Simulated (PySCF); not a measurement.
# PO (Phosphorus monoxide) at UM06-2X/cc-pVTZ

Aim: the vertical ionisation energy of PO (Phosphorus monoxide) at UM06-2X/cc-pVTZ, from 2 runs. Input form: a Python script.

The results are computed with PySCF 2.14.0.

2 further runs of the same task are left out: 2 set aside as unsound or not needed. Runs told in other sessions of the task aren't counted.

### Step 1. Starting point

The species is PO (2 atoms), meant as a doublet with charge 0. SMILES: `O=[P]`. Geometry: relaxed at GFN2-xTB.

Bond lengths: O1–P2 1.455 Å.

### Step 2. The energy at UM06-2X/cc-pVTZ

File job.py:

```python
from pyscf import gto, dft

molecule = gto.M(
    atom='''
O    0.000000   0.000000   0.000000
P    0.000000   0.000000   1.455090
''',
    basis='cc-pvtz',
    spin=1,
    verbose=4,
    max_memory=1860,
)

mf = dft.UKS(molecule)
mf.xc = 'm06-2x'
mf.grids.level = 5
mf.conv_tol = 1e-10
mf.kernel()
if not mf.converged:
    mf = mf.newton().run(mf.mo_coeff, mf.mo_occ)

energy = mf.e_tot
print(f'total energy: {energy:.8f} hartree')
```

Started as:

```console
$ OMP_NUM_THREADS=1 python job.py
```

Log:

```text
PySCF version 2.14.0

[INPUT] num. atoms = 2
[INPUT] num. electrons = 23
[INPUT] charge = 0
[INPUT] spin (= nelec alpha-beta = 2S) = 1
[INPUT] symmetry False subgroup None
[INPUT] Mole.unit = angstrom
[INPUT] Symbol           X                Y                Z      unit          X                Y                Z       unit  Magmom
[INPUT]  1 O      0.000000000000   0.000000000000   0.000000000000 AA    0.000000000000   0.000000000000   0.000000000000 Bohr   0.0
[INPUT]  2 P      0.000000000000   0.000000000000   1.455090000000 AA    0.000000000000   0.000000000000   2.749721586593 Bohr   0.0

nuclear repulsion = 43.6407818831825
number of shells = 18
number of NR pGTOs = 101
number of NR cGTOs = 64
basis = cc-pvtz
ecp = {}

[... 33 lines left out ...]
[... the frontier-level lines of each cycle are left out ...]
[... 3 lines left out ...]
[... 54 lines left out ...]
converged SCF energy = -416.533728208473  <S^2> = 0.75344177  2S+1 = 2.0034388
total energy: -416.53372821 hartree
```

It took 18 s on 1 thread of Arm Neoverse V1, shared host; peak memory 0.34 GiB.

### Step 3. The singlet cation

File mol.xyz:

```xyz
2
OP
O      0.000000     0.000000     0.000000
P      0.000000     0.000000     1.455090
```

File calc.py:

```python
from pyscf import gto, dft

mol = gto.Mole()
mol.atom = 'mol.xyz'
mol.max_memory = 1860
mol.charge = 1
mol.basis = 'cc-pvtz'
mol.verbose = 4
mol.build()

mf = dft.RKS(mol, xc='m06-2x')
mf.conv_tol = 1e-10
mf.grids.level = 5
mf.kernel()
if not mf.converged:
    mf = mf.newton().run(mf.mo_coeff, mf.mo_occ)

e_tot = mf.e_tot
print('E(%s) = %.9f' % ('M06-2X', e_tot))
```

Started as:

```console
$ OMP_NUM_THREADS=1 python calc.py
```

Log:

```text
PySCF version 2.14.0

[INPUT] num. atoms = 2
[INPUT] num. electrons = 22
[INPUT] charge = 1
[INPUT] spin (= nelec alpha-beta = 2S) = 0
[INPUT] symmetry False subgroup None
[INPUT] Mole.unit = angstrom
[INPUT] Symbol           X                Y                Z      unit          X                Y                Z       unit  Magmom
[INPUT]  1 O      0.000000000000   0.000000000000   0.000000000000 AA    0.000000000000   0.000000000000   0.000000000000 Bohr   0.0
[INPUT]  2 P      0.000000000000   0.000000000000   1.455090000000 AA    0.000000000000   0.000000000000   2.749721586593 Bohr   0.0

nuclear repulsion = 43.6407818831825
number of shells = 18
number of NR pGTOs = 101
number of NR cGTOs = 64
basis = cc-pvtz
ecp = {}

******** <class 'pyscf.dft.rks.RKS'> ********
method = RKS
initial guess = minao
damping factor = 0
level_shift factor = 0
DIIS = <class 'pyscf.scf.diis.CDIIS'>
diis_start_cycle = 1
diis_space = 8
diis_damp = 0
SCF conv_tol = 1e-10
SCF conv_tol_grad = None
SCF max_cycles = 50
direct_scf = True
direct_scf_tol = 1e-13
XC library pyscf.dft.libxc version 7.0.0
    S. Lehtola, C. Steigemann, M. J.T. Oliveira, and M. A.L. Marques.,  SoftwareX 7, 1–5 (2018)
XC functionals = m06-2x
    Y. Zhao and D. G. Truhlar.,  Theor. Chem. Acc. 120, 215 (2008)
    Y. Zhao and D. G. Truhlar.,  Theor. Chem. Acc. 120, 215 (2008)
radial grids:
    Treutler-Ahlrichs [JCP 102, 346 (1995); DOI:10.1063/1.469408] (M4) radial grids

becke partition: Becke, JCP 88, 2547 (1988); DOI:10.1063/1.454033
pruning grids: <function nwchem_prune>
grids dens level: 5
symmetrized grids: False
atomic radii adjust function: <function treutler_atomic_radii_adjust>
small_rho_cutoff = 0
Set gradient conv threshold to 1e-05
Initial guess from minao.
tot grids = 86568
init E= -416.642607241282
  HOMO = -0.426613710618929  LUMO = -0.138688261847319  gap/eV = 7.83485
cycle= 1 E= -416.068875627835  delta_E= 0.574  |g|= 0.773  |ddm|= 1.36
  HOMO = -0.643620532620073  LUMO = -0.397813543989783  gap/eV = 6.68875
cycle= 2 E= -415.341555990718  delta_E= 0.727  |g|= 2.02  |ddm|= 1.35
  HOMO = -0.792770930966047  LUMO = -0.410814240559168  gap/eV = 10.39357
cycle= 3 E= -416.222636491601  delta_E= -0.881  |g|= 0.0789  |ddm|= 0.836
  HOMO = -0.771385997112565  LUMO = -0.379896485793761  gap/eV = 10.65297
cycle= 4 E= -416.223789169666  delta_E= -0.00115  |g|= 0.0268  |ddm|= 0.0642
  HOMO = -0.774790334807222  LUMO = -0.379884663823908  gap/eV = 10.74593
cycle= 5 E= -416.223903197374  delta_E= -0.000114  |g|= 0.00832  |ddm|= 0.0148
  HOMO = -0.775166192445426  LUMO = -0.379501664625506  gap/eV = 10.76658
cycle= 6 E= -416.223918367625  delta_E= -1.52e-05  |g|= 0.00128  |ddm|= 0.00421
  HOMO = -0.775195023974697  LUMO = -0.379406818470943  gap/eV = 10.76995
cycle= 7 E= -416.223918783428  delta_E= -4.16e-07  |g|= 0.000117  |ddm|= 0.000864
  HOMO = -0.775214187876976  LUMO = -0.379407688195101  gap/eV = 10.77044
cycle= 8 E= -416.223918788378  delta_E= -4.95e-09  |g|= 2.1e-05  |ddm|= 0.000112
  HOMO = -0.775216515970651  LUMO = -0.379407105410607  gap/eV = 10.77052
cycle= 9 E= -416.223918788495  delta_E= -1.17e-10  |g|= 1.97e-06  |ddm|= 1.92e-05
  HOMO = -0.775216004950326  LUMO = -0.379406471677921  gap/eV = 10.77053
cycle= 10 E= -416.223918788496  delta_E= -1.02e-12  |g|= 1.7e-07  |ddm|= 3.17e-06
  HOMO = -0.775216042375624  LUMO = -0.379406536364468  gap/eV = 10.77053
Extra cycle  E= -416.223918788496  delta_E= 1.14e-13  |g|= 1.56e-07  |ddm|= 2.26e-07
converged SCF energy = -416.223918788496
E(M06-2X) = -416.223918788
```

Wall time 7.8 s (1 thread of Arm Neoverse V1, shared host); peak memory 0.33 GiB.

### Step 4. Summary of results

Level: UM06-2X/cc-pVTZ.

```
                                          quantity          value
                          doublet PO: total energy  -416.53373 Eh
                         doublet PO: dipole moment         2.14 D
    doublet PO: HOMO energy (highest over α and β)       -6.59 eV
     doublet PO: LUMO energy (lowest over α and β)       -2.17 eV
                                  doublet PO: ⟨S²⟩          0.753
                      singlet cation: total energy  -416.22392 Eh
                       singlet cation: HOMO energy      -21.09 eV
                       singlet cation: LUMO energy      -10.32 eV
                     singlet cation: HOMO–LUMO gap       10.77 eV
vertical ionisation energy (to the singlet cation)       8.430 eV
```

The vertical ionisation energy comes to 8.43 eV (813 kJ/mol).
